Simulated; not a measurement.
bcc K, relaxed (plane waves) with several semilocal functionals. Each gives its own volume and its own bulk modulus:

```tsv
level	V0 (Å³/atom)	bulk modulus (GPa)	ln V0	ln B0
PBE-D3(BJ)	68.807	4.2	4.2313	1.4351
PBEsol	70.913	3.7	4.2615	1.3083
BLYP	75.636	3.2	4.3259	1.1632
r²SCAN	76.481	3.4	4.3370	1.2238
revPBE	79.666	3.1	4.3778	1.1314
RPBE	80.435	3.1	4.3874	1.1314
```

Task: Fit a straight line to ln B0 against ln V0. What does it predict for PBE, whose volume is 73.750 Å³/atom?

Result: With x = ln V0 and y = ln B0: means 4.32015 and 1.23220; Σ(Δx Δy) = -0.0356, Σ(Δx²) = 0.0195, so the slope is -1.83. At x = 4.3007 the line gives y = 1.23220 + (-1.83) × (4.3007 − 4.32015) = 1.2678, or 3.6 GPa. The run with PBE also gives 3.6 GPa, the same as the line to the digits shown. The rows used scatter about it by up to 5.7 %, while the largest value lies 35 % above the smallest. For comparison, PBE's own equation of state has B′ = 3.8, the slope −d ln B/d ln V at a fixed functional.

Measured: 3.8 GPa (measured, corrected for temperature and zero-point phonon effects; as tabulated in Levämäki et al. (2014), arXiv:1402.3671).

The program's density-functional and Hartree–Fock values are scalar-relativistic unless marked +SOC, with PAW data made under PBE.

The program is an electronic-structure code.
